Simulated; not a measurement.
# C₅H₁₂S: one molecule under many settings

Aim: run C₅H₁₂S under a spread of inputs, and see what each costs and gives.

Method: the settings change from run to run; program: unnamed code, Gaussian basis.

## Step 1: The geometry

An earlier PBE0-D4 in a triple-zeta def2 set relaxation fixed the geometry.

SMILES `CCCCCS`, 18 atoms, charge 0, spin multiplicity 1.

Atoms are counted from 1 here; the program's logs count them from 0.

Bond lengths: C1–C2 1.519 Å, C1–H7 1.094 Å, C1–H8 1.093 Å, C1–H9 1.092 Å, C2–C3 1.520 Å, C2–H10 1.097 Å, C2–H11 1.095 Å, C3–C4 1.521 Å, C3–H12 1.095 Å, C3–H13 1.096 Å, C4–C5 1.520 Å, C4–H14 1.096 Å, C4–H15 1.098 Å, C5–S6 1.814 Å, C5–H16 1.091 Å, C5–H17 1.093 Å, S6–H18 1.343 Å. Angles: C2–C1–H7 111.1°, C2–C1–H8 110.9°, C2–C1–H9 111.7°, H7–C1–H8 107.5°, H7–C1–H9 107.7°, H8–C1–H9 107.7°, C1–C2–C3 112.5°, C1–C2–H10 109.7°, C1–C2–H11 109.0°, C3–C2–H10 109.4°, C3–C2–H11 109.7°, H10–C2–H11 106.3°, C2–C3–C4 114.4°, C2–C3–H12 109.1°, C2–C3–H13 109.0°, C4–C3–H12 109.3°, C4–C3–H13 108.4°, H12–C3–H13 106.4° and more.

## Step 2: wB97X/def2-mTZVPP

Options: multiplicity 3, high accuracy.

Contents of in.yaml:

```yaml
crystal:
  periodic: [false, false, false]
  atoms:
    - {symbol: C, position_ang: [-0.997007, 2.375136, 0.023011]}
    - {symbol: C, position_ang: [-0.912147, 0.862594, 0.131281]}
    - {symbol: C, position_ang: [0.488643, 0.381765, 0.474597]}
    - {symbol: C, position_ang: [0.598993, -1.118311, 0.702340]}
    - {symbol: C, position_ang: [0.202491, -1.989992, -0.478697]}
    - {symbol: S, position_ang: [1.128654, -1.684544, -2.007874]}
    - {symbol: H, position_ang: [-0.717322, 2.853916, 0.965752]}
    - {symbol: H, position_ang: [-0.320232, 2.749981, -0.749768]}
    - {symbol: H, position_ang: [-2.006867, 2.704975, -0.231178]}
    - {symbol: H, position_ang: [-1.617130, 0.506000, 0.892426]}
    - {symbol: H, position_ang: [-1.233857, 0.418363, -0.816634]}
    - {symbol: H, position_ang: [1.175438, 0.677163, -0.325482]}
    - {symbol: H, position_ang: [0.830199, 0.894896, 1.380673]}
    - {symbol: H, position_ang: [1.625795, -1.365687, 0.993245]}
    - {symbol: H, position_ang: [-0.035794, -1.405565, 1.550608]}
    - {symbol: H, position_ang: [0.287212, -3.046950, -0.220821]}
    - {symbol: H, position_ang: [-0.838882, -1.817961, -0.760757]}
    - {symbol: H, position_ang: [2.341824, -1.995770, -1.522725]}
basis:
  gaussian: {orbitals: def2-mTZVPP}
magnetization: {spin_polarized: true, initial_magnetization: 2}
hamiltonian: {xc: {name: wB97X}}
accuracy: high
output: {forces: true}
```

Started as:

```
$ dft run in.yaml --threads 2 --pin off --events-out ev --progress --plain --max-ram 32768MiB --backend cpu
```

The program printed:

```text
Functional definition: wB97X
  name "wB97X"
  cite "Chai & Head-Gordon, J. Chem. Phys. 128, 084106 (2008) doi:10.1063/1.2834918"
  cite "Becke, J. Chem. Phys. 107, 8554 (1997) doi:10.1063/1.475007"
  parameter omega = 0.3/bohr
  parameter cx = 0.157706
  parameter cx1 = 0.726479
  parameter cx2 = 1.04760
  parameter cx3 = -5.70635
  parameter cx4 = 13.2794
  parameter css1 = -4.33879
  parameter css2 = 18.2308
  parameter css3 = -31.7430
  parameter css4 = 17.2901
  parameter cos1 = 2.37031
  parameter cos2 = -11.3995
  parameter cos3 = 6.58405
  parameter cos4 = -3.78132
  # The coefficients of nought are those of the uniform gas.
  exchange = spin_sum(e_x_unif_sr(omega)*poly(b97_u_x, 1 - cx, cx1, cx2, cx3, cx4)) + cx*exact_x_sr(omega)
      + exact_x_lr(omega)
  correlation = spin_sum(e_c_pw_same_spin*poly(b97_u_same, 1, css1, css2, css3, css4))
      + integral(e_c_pw_opposite_spin*poly(b97_u_opposite, 1, cos1, cos2, cos3, cos4))
4238 factors; integrals over basis functions are off by at most 6.6e-8 eV
583 factors; integrals over basis functions are off by at most 1.9e-9 eV
mean field evaluation 1: about -16204.8217 eV, gradient 3.6e1 eV
mean field evaluation 2: about -16207.1231 eV, gradient 2.9e1 eV
mean field evaluation 4: about -16211.0792 eV, gradient 1.5e0 eV
mean field evaluation 8: about -16211.4011 eV, gradient 4.7e-1 eV
mean field evaluation 16: about -16211.4391 eV, gradient 1.8e-2 eV
mean field evaluation 32: about -16211.4391 eV, gradient 2.2e-5 eV
mean field -16211.43911713 eV, -595.7593990463 hartree, gradient 9.0e-8 eV, S^2 2.006413; 2 other end points of the search recorded, 0 dependent functions left out
the calculation of the forces begins
reference -16211.43911397 eV, -595.7593989302 hartree; 30, 28 occupied and 152, 154 virtual orbitals, 4238 factors
Total energy: -16211.43911397 eV, -595.7593989302 hartree
Atom 0 at    -0.997007     2.375136     0.023011 Å, force    -0.001702     0.161985     0.007265 eV/Å
Atom 1 at    -0.912147     0.862594     0.131281 Å, force    -0.152363    -0.068931    -0.056828 eV/Å
Atom 2 at     0.488643     0.381765     0.474597 Å, force    -0.005749     0.053423    -0.031643 eV/Å
Atom 3 at     0.598993    -1.118311     0.702340 Å, force     0.164609    -0.327457     0.495908 eV/Å
Atom 4 at     0.202491    -1.989992    -0.478697 Å, force    -0.726041    -0.463530     2.422924 eV/Å
Atom 5 at     1.128654    -1.684544    -2.007874 Å, force    -1.497484     1.644127    -5.274498 eV/Å
Atom 6 at    -0.717322     2.853916     0.965752 Å, force    -0.003345     0.002322     0.002365 eV/Å
Atom 7 at    -0.320232     2.749981    -0.749768 Å, force    -0.000592     0.003439    -0.006329 eV/Å
Atom 8 at    -2.006867     2.704975    -0.231178 Å, force     0.006919    -0.006398     0.000205 eV/Å
Atom 9 at    -1.617130     0.506000     0.892426 Å, force     0.027464    -0.007994    -0.005146 eV/Å
Atom 10 at    -1.233857     0.418363    -0.816634 Å, force    -0.003270    -0.008383     0.000989 eV/Å
Atom 11 at     1.175438     0.677163    -0.325482 Å, force     0.081772     0.103192    -0.066480 eV/Å
Atom 12 at     0.830199     0.894896     1.380673 Å, force     0.020035     0.003231    -0.026687 eV/Å
Atom 13 at     1.625795    -1.365687     0.993245 Å, force     0.031970    -0.004420     0.001633 eV/Å
Atom 14 at    -0.035794    -1.405565     1.550608 Å, force     0.083547     0.082772     0.038789 eV/Å
Atom 15 at     0.287212    -3.046950    -0.220821 Å, force     0.188401    -0.305234     0.102491 eV/Å
Atom 16 at    -0.838882    -1.817961    -0.760757 Å, force     0.104056     0.023694    -0.170009 eV/Å
Atom 17 at     2.341824    -1.995770    -1.522725 Å, force     1.681771    -0.885837     2.565053 eV/Å
Dipole moment:    -0.058591    -0.031959     0.331850 e Å
```

Run time: 1.9 min. Hardware: 2 threads of AMD EPYC 7R13, shared host; peak memory 2.3 GiB.

Largest force 5.724 eV/Å, dipole 1.63 D, ⟨S²⟩ 2.006.

## Step 3: B2PLYP/def2-SVP

This run has charge +1, multiplicity 2, a grid of angular degree 11.

Edit in.yaml of step 2 so:

```diff
@@ -22,6 +22,6 @@
 basis:
-  gaussian: {orbitals: def2-mTZVPP}
-magnetization: {spin_polarized: true, initial_magnetization: 2}
-hamiltonian: {xc: {name: wB97X}}
-accuracy: high
+  gaussian: {orbitals: def2-SVP, final_grid: {core_spheres: 5, valence_spheres: 4, degree: 11}}
+total_charge: 1
+magnetization: {spin_polarized: true, initial_magnetization: 1}
+hamiltonian: {xc: {name: B2PLYP}}
 output: {forces: true}
```

Launched as before.

The program printed:

```text
Functional definition: B2PLYP
  name "B2PLYP"
  cite "Grimme, J. Chem. Phys. 124, 034108 (2006) doi:10.1063/1.2148954"
  cite "Becke, Phys. Rev. A 38, 3098 (1988) doi:10.1103/PhysRevA.38.3098"
  cite "Lee, Yang & Parr, Phys. Rev. B 37, 785 (1988) doi:10.1103/PhysRevB.37.785"
  parameter a = 0.53
  parameter c = 0.27
  exchange = (1 - a)*b88_x + a*exact_x
  correlation = (1 - c)*lyp_c + c*(mp2_os + mp2_ss)
1509 factors; integrals over basis functions are off by at most 1.5e-3 eV
mean field evaluation 1: about -16170.5592 eV, gradient 4.7e1 eV
mean field evaluation 2: about -16170.5871 eV, gradient 4.7e1 eV
mean field evaluation 4: about -16181.4995 eV, gradient 1.2e1 eV
mean field evaluation 8: about -16182.4249 eV, gradient 3.9e-1 eV
mean field evaluation 16: about -16182.4262 eV, gradient 5.7e-4 eV
mean field evaluation 32: about -16179.5214 eV, gradient 5.4e0 eV
mean field -16182.42621679 eV, -594.6931946247 hartree, gradient 2.0e-6 eV, S^2 0.756228; 0 other end points of the search recorded, 0 dependent functions left out
10 core orbitals not correlated: weight in the atoms' cores, before any rotation towards them, 1.000 or more for the frozen orbitals, at most 0.000 for the correlated occupied ones
reference -16182.42632327 eV, -594.6931985378 hartree; 19, 18 occupied and 119, 120 virtual orbitals, 1509 factors
second order -27.62816398 eV of doubles, -0.00000000 eV of singles
the calculation of the forces begins
Total energy: -16189.88592755 eV, -594.9673339386 hartree
Atom 0 at    -0.997007     2.375136     0.023011 Å, force     0.019543     0.143822     0.019368 eV/Å
Atom 1 at    -0.912147     0.862594     0.131281 Å, force    -0.042622     0.010554    -0.079656 eV/Å
Atom 2 at     0.488643     0.381765     0.474597 Å, force    -0.350726    -0.136555     0.099418 eV/Å
Atom 3 at     0.598993    -1.118311     0.702340 Å, force     0.746204     0.488456     0.577507 eV/Å
Atom 4 at     0.202491    -1.989992    -0.478697 Å, force    -0.641105     0.325194    -0.405563 eV/Å
Atom 5 at     1.128654    -1.684544    -2.007874 Å, force    -0.520036    -0.085487     0.270224 eV/Å
Atom 6 at    -0.717322     2.853916     0.965752 Å, force     0.011917     0.014716     0.146733 eV/Å
Atom 7 at    -0.320232     2.749981    -0.749768 Å, force     0.158635     0.059609    -0.154863 eV/Å
Atom 8 at    -2.006867     2.704975    -0.231178 Å, force    -0.212790     0.061947    -0.054570 eV/Å
Atom 9 at    -1.617130     0.506000     0.892426 Å, force    -0.184273    -0.007915     0.197272 eV/Å
Atom 10 at    -1.233857     0.418363    -0.816634 Å, force    -0.074109    -0.075736    -0.196171 eV/Å
Atom 11 at     1.175438     0.677163    -0.325482 Å, force     0.423481     0.220685    -0.297666 eV/Å
Atom 12 at     0.830199     0.894896     1.380673 Å, force     0.036591    -0.000967     0.051437 eV/Å
Atom 13 at     1.625795    -1.365687     0.993245 Å, force     0.231461    -0.141981     0.082276 eV/Å
Atom 14 at    -0.035794    -1.405565     1.550608 Å, force    -0.177417    -0.298421    -0.092057 eV/Å
Atom 15 at     0.287212    -3.046950    -0.220821 Å, force     0.323114    -0.563216    -0.068800 eV/Å
Atom 16 at    -0.838882    -1.817961    -0.760757 Å, force    -0.233112     0.047036    -0.169919 eV/Å
Atom 17 at     2.341824    -1.995770    -1.522725 Å, force     0.485243    -0.061741     0.075030 eV/Å
Dipole moment:     0.614272    -1.106269    -0.473115 e Å
```

Run time: 15 s. Hardware: 2 threads of AMD EPYC 7R13, shared host; peak memory 0.9 GiB.

Largest force 1.063 eV/Å, ⟨S²⟩ 0.756.

## Step 4: wB97X/6-31G*

This run has charge -1, multiplicity 2.

Edit in.yaml of step 3 so:

```diff
@@ -22,6 +22,5 @@
 basis:
-  gaussian: {orbitals: def2-SVP, final_grid: {core_spheres: 5, valence_spheres: 4, degree: 11}}
-total_charge: 1
+  gaussian: {orbitals: "6-31G*"}
+total_charge: -1
 magnetization: {spin_polarized: true, initial_magnetization: 1}
-hamiltonian: {xc: {name: B2PLYP}}
-output: {forces: true}
+hamiltonian: {xc: {name: wB97X}}
```

Same command.

The program printed:

```text
Functional definition: wB97X
  name "wB97X"
  cite "Chai & Head-Gordon, J. Chem. Phys. 128, 084106 (2008) doi:10.1063/1.2834918"
  cite "Becke, J. Chem. Phys. 107, 8554 (1997) doi:10.1063/1.475007"
  parameter omega = 0.3/bohr
  parameter cx = 0.157706
  parameter cx1 = 0.726479
  parameter cx2 = 1.04760
  parameter cx3 = -5.70635
  parameter cx4 = 13.2794
  parameter css1 = -4.33879
  parameter css2 = 18.2308
  parameter css3 = -31.7430
  parameter css4 = 17.2901
  parameter cos1 = 2.37031
  parameter cos2 = -11.3995
  parameter cos3 = 6.58405
  parameter cos4 = -3.78132
  # The coefficients of nought are those of the uniform gas.
  exchange = spin_sum(e_x_unif_sr(omega)*poly(b97_u_x, 1 - cx, cx1, cx2, cx3, cx4)) + cx*exact_x_sr(omega)
      + exact_x_lr(omega)
  correlation = spin_sum(e_c_pw_same_spin*poly(b97_u_same, 1, css1, css2, css3, css4))
      + integral(e_c_pw_opposite_spin*poly(b97_u_opposite, 1, cos1, cos2, cos3, cos4))
1274 factors; integrals over basis functions are off by at most 7.6e-4 eV
351 factors; integrals over basis functions are off by at most 3.9e-6 eV
mean field evaluation 1: about -16209.3415 eV, gradient 1.7e1 eV
mean field evaluation 2: about -16210.6747 eV, gradient 8.8e0 eV
mean field evaluation 4: about -16211.0665 eV, gradient 6.8e-1 eV
mean field evaluation 8: about -16211.3809 eV, gradient 2.3e-1 eV
mean field evaluation 16: about -16211.3869 eV, gradient 7.6e-3 eV
mean field evaluation 32: about -16211.3869 eV, gradient 1.0e-5 eV
mean field -16211.38686351 eV, -595.7574787612 hartree, gradient 1.0e-5 eV, S^2 0.752438; 2 other end points of the search recorded, 0 dependent functions left out
reference -16211.38683868 eV, -595.7574778486 hartree; 30, 29 occupied and 88, 89 virtual orbitals, 1274 factors
Total energy: -16211.38683868 eV, -595.7574778486 hartree
```

Run time: 17 s. Hardware: 2 threads of AMD EPYC 7R13, shared host; peak memory 0.64 GiB.

⟨S²⟩ 0.752.

## Step 5: wB97X/x2c-TZVPPall

Options: charge -1, multiplicity 2.

Edit in.yaml of step 4 so:

```diff
@@ -22,3 +22,3 @@
 basis:
-  gaussian: {orbitals: "6-31G*"}
+  gaussian: {orbitals: x2c-TZVPPall}
 total_charge: -1
@@ -26 +26,2 @@
 hamiltonian: {xc: {name: wB97X}}
+output: {forces: true}
```

Started as:

```
$ dft run in.yaml --threads 2 --pin off --events-out ev --progress --plain --max-ram 32768MiB --backend cuda --devices 0, --max-vram 18GiB
```

The program printed:

```text
Functional definition: wB97X
  name "wB97X"
  cite "Chai & Head-Gordon, J. Chem. Phys. 128, 084106 (2008) doi:10.1063/1.2834918"
  cite "Becke, J. Chem. Phys. 107, 8554 (1997) doi:10.1063/1.475007"
  parameter omega = 0.3/bohr
  parameter cx = 0.157706
  parameter cx1 = 0.726479
  parameter cx2 = 1.04760
  parameter cx3 = -5.70635
  parameter cx4 = 13.2794
  parameter css1 = -4.33879
  parameter css2 = 18.2308
  parameter css3 = -31.7430
  parameter css4 = 17.2901
  parameter cos1 = 2.37031
  parameter cos2 = -11.3995
  parameter cos3 = 6.58405
  parameter cos4 = -3.78132
  # The coefficients of nought are those of the uniform gas.
  exchange = spin_sum(e_x_unif_sr(omega)*poly(b97_u_x, 1 - cx, cx1, cx2, cx3, cx4)) + cx*exact_x_sr(omega)
      + exact_x_lr(omega)
  correlation = spin_sum(e_c_pw_same_spin*poly(b97_u_same, 1, css1, css2, css3, css4))
      + integral(e_c_pw_opposite_spin*poly(b97_u_opposite, 1, cos1, cos2, cos3, cos4))
1912 factors; their error is unknown
491 factors; integrals over basis functions are off by at most 1.1e-5 eV
mean field evaluation 1: about -16243.7627 eV, gradient 2.4e1 eV
mean field evaluation 2: about -16245.5898 eV, gradient 1.7e1 eV
mean field evaluation 4: about -16246.9037 eV, gradient 1.2e0 eV
mean field evaluation 8: about -16246.9478 eV, gradient 2.8e-1 eV
mean field evaluation 16: about -16246.9371 eV, gradient 1.5e-2 eV
mean field evaluation 32: about -16246.9371 eV, gradient 3.0e-5 eV
mean field -16246.93712989 eV, -597.0639269541 hartree, gradient 3.0e-5 eV, S^2 0.752360; 6 other end points of the search recorded, 0 dependent functions left out
the calculation of the forces begins
reference -16246.93710321 eV, -597.0639259733 hartree; 30, 29 occupied and 335, 336 virtual orbitals, 1912 factors
Total energy: -16246.93710321 eV, -597.0639259733 hartree
Relativity: scalar
Atom 0 at    -0.997007     2.375136     0.023011 Å, force    -0.029125     0.172107     0.033716 eV/Å
Atom 1 at    -0.912147     0.862594     0.131281 Å, force    -0.080991     0.025115     0.004338 eV/Å
Atom 2 at     0.488643     0.381765     0.474597 Å, force     0.042861    -0.047066    -0.050892 eV/Å
Atom 3 at     0.598993    -1.118311     0.702340 Å, force    -0.081959     0.088353     0.170341 eV/Å
Atom 4 at     0.202491    -1.989992    -0.478697 Å, force     0.230402     0.164303     0.030648 eV/Å
Atom 5 at     1.128654    -1.684544    -2.007874 Å, force    -2.283950     1.099821    -2.144235 eV/Å
Atom 6 at    -0.717322     2.853916     0.965752 Å, force     0.009144     0.022977     0.001512 eV/Å
Atom 7 at    -0.320232     2.749981    -0.749768 Å, force    -0.008820    -0.036416     0.005600 eV/Å
Atom 8 at    -2.006867     2.704975    -0.231178 Å, force    -0.013439     0.031424    -0.010937 eV/Å
Atom 9 at    -1.617130     0.506000     0.892426 Å, force    -0.013955    -0.001416    -0.028373 eV/Å
Atom 10 at    -1.233857     0.418363    -0.816634 Å, force     0.092523    -0.042460    -0.003656 eV/Å
Atom 11 at     1.175438     0.677163    -0.325482 Å, force    -0.055710    -0.075713     0.009827 eV/Å
Atom 12 at     0.830199     0.894896     1.380673 Å, force    -0.019062     0.082330     0.111590 eV/Å
Atom 13 at     1.625795    -1.365687     0.993245 Å, force     0.140716    -0.110796    -0.110234 eV/Å
Atom 14 at    -0.035794    -1.405565     1.550608 Å, force    -0.007602     0.048032     0.104702 eV/Å
Atom 15 at     0.287212    -3.046950    -0.220821 Å, force     0.220207    -0.411833     0.257506 eV/Å
Atom 16 at    -0.838882    -1.817961    -0.760757 Å, force     0.095513    -0.107346    -0.059878 eV/Å
Atom 17 at     2.341824    -1.995770    -1.522725 Å, force     1.763246    -0.901416     1.678426 eV/Å
Dipole moment:    -0.807830     1.109406     0.706498 e Å
```

Wall time 25 s (1 × H100 (card shared with other runs) with 2 threads of AMD EPYC 7R13, shared host); peak host memory 1.1 GiB.

Largest force 3.320 eV/Å, ⟨S²⟩ 0.752.

## Step 6: SPW92/6-31++G**

Options: unrestricted orbitals.

Edit in.yaml of step 5 so:

```diff
@@ -22,6 +22,4 @@
 basis:
-  gaussian: {orbitals: x2c-TZVPPall}
-total_charge: -1
-magnetization: {spin_polarized: true, initial_magnetization: 1}
-hamiltonian: {xc: {name: wB97X}}
-output: {forces: true}
+  gaussian: {orbitals: "6-31++G**"}
+magnetization: {spin_polarized: true, initial_magnetization: 0}
+hamiltonian: {xc: {name: SPW92}}
```

Started as:

```
$ dft run in.yaml --threads 2 --pin off --events-out ev --progress --plain --max-ram 32768MiB --backend cpu
```

The program printed:

```text
Functional definition: SPW92
  name "SPW92"
  cite "Dirac, Proc. Camb. Phil. Soc. 26, 376 (1930) doi:10.1017/S0305004100016108"
  cite "Slater, Phys. Rev. 81, 385 (1951) doi:10.1103/PhysRev.81.385"
  cite "Perdew & Wang, Phys. Rev. B 45, 13244 (1992) doi:10.1103/PhysRevB.45.13244"
  exchange = slater_x
  correlation = pw_c
1965 factors; their error is unknown
mean field evaluation 1: about -16099.6004 eV, gradient 7.4e1 eV
mean field evaluation 2: about -15936.4182 eV, gradient 1.7e2 eV
mean field evaluation 4: about -16126.6393 eV, gradient 1.6e1 eV
mean field evaluation 8: about -16127.8270 eV, gradient 2.7e-1 eV
mean field evaluation 16: about -16127.7090 eV, gradient 6.2e-4 eV
mean field -16127.70899614 eV, -592.6823738543 hartree, gradient 1.3e-5 eV, S^2 0.000000; 0 other end points of the search recorded, 0 dependent functions left out
reference -16127.70909732 eV, -592.6823775726 hartree; 29, 29 occupied and 161, 161 virtual orbitals, 1965 factors
Total energy: -16127.70909732 eV, -592.6823775726 hartree
```

Run time: 3.3 s. Hardware: 2 threads of AMD EPYC 7R13, shared host; peak memory 0.34 GiB.

⟨S²⟩ 0.000.

## Step 7: MP2/6-31++G**

Set apart from the defaults: relativity set to scalar.

Edit in.yaml of step 6 so:

```diff
@@ -23,3 +23,3 @@
   gaussian: {orbitals: "6-31++G**"}
-magnetization: {spin_polarized: true, initial_magnetization: 0}
-hamiltonian: {xc: {name: SPW92}}
+hamiltonian: {xc: {name: HF}, pseudopotentials: {relativity: scalar}}
+correlation: {method: mp2}
```

Launched as before.

The program printed:

```text
Functional definition: HF
  name "HF"
  cite "Fock, Z. Phys. 61, 126 (1930) doi:10.1007/BF01340294"
  parent pbe
  exchange = exact_x
  correlation = 0
1723 factors; integrals over basis functions are off by at most 1.2e-3 eV
mean field evaluation 1: about -16181.8415 eV, gradient 4.6e1 eV
mean field evaluation 2: about -16181.9782 eV, gradient 4.6e1 eV
mean field evaluation 4: about -16187.8153 eV, gradient 4.5e0 eV
mean field evaluation 8: about -16187.8945 eV, gradient 2.4e-1 eV
mean field -16187.89473963 eV, -594.8941591324 hartree, gradient 8.7e-6 eV, S^2 0.000000; 0 other end points of the search recorded, 0 dependent functions left out
10 core orbitals not correlated: weight in the atoms' cores, before any rotation towards them, 1.000 or more for the frozen orbitals, at most 0.000 for the correlated occupied ones
reference -16187.89473963 eV, -594.8941591324 hartree; 19, 19 occupied and 161, 161 virtual orbitals, 1723 factors
second order -23.65662170 eV of doubles, -0.00000000 eV of singles
Total energy: -16211.55136134 eV, -595.7635239450 hartree
Relativity: scalar
```

Wall time 4.1 s (2 threads of AMD EPYC 7R13, shared host); peak memory 0.54 GiB.

## Step 8: BHLYP/6-31G*

This run has charge -1, multiplicity 2, D3(BJ) dispersion.

Edit in.yaml of step 7 so:

```diff
@@ -22,4 +22,5 @@
 basis:
-  gaussian: {orbitals: "6-31++G**"}
-hamiltonian: {xc: {name: HF}, pseudopotentials: {relativity: scalar}}
-correlation: {method: mp2}
+  gaussian: {orbitals: "6-31G*"}
+total_charge: -1
+magnetization: {spin_polarized: true, initial_magnetization: 1}
+hamiltonian: {xc: {name: BHLYP}, dispersion: d3bj}
```

Launched as before.

The program printed:

```text
Functional definition: BHLYP
  name "BHLYP"
  cite "Becke, J. Chem. Phys. 98, 1372 (1993) doi:10.1063/1.464304"
  cite "Becke, Phys. Rev. A 38, 3098 (1988) doi:10.1103/PhysRevA.38.3098"
  cite "Lee, Yang & Parr, Phys. Rev. B 37, 785 (1988) doi:10.1103/PhysRevB.37.785"
  parameter a = 0.5
  exchange = (1 - a)*b88_x + a*exact_x
  correlation = lyp_c
1274 factors; integrals over basis functions are off by at most 7.6e-4 eV
mean field evaluation 1: about -16206.4276 eV, gradient 2.2e1 eV
mean field evaluation 2: about -16207.7686 eV, gradient 1.6e1 eV
mean field evaluation 4: about -16208.9928 eV, gradient 9.9e-1 eV
mean field evaluation 8: about -16209.0766 eV, gradient 1.3e-1 eV
mean field evaluation 16: about -16209.0783 eV, gradient 3.0e-3 eV
mean field evaluation 32: about -16208.0516 eV, gradient 5.8e0 eV
mean field -16209.07829331 eV, -595.6726403712 hartree, gradient 2.1e-5 eV, S^2 0.753166; 4 other end points of the search recorded, 0 dependent functions left out
reference -16209.07847717 eV, -595.6726471281 hartree; 30, 29 occupied and 88, 89 virtual orbitals, 1274 factors
Total energy: -16209.62333687 eV, -595.6926703525 hartree
```

Wall time 7.5 s (2 threads of AMD EPYC 7R13, shared host); peak memory 0.42 GiB.

⟨S²⟩ 0.753.

(Continued in part 2 of 2.)
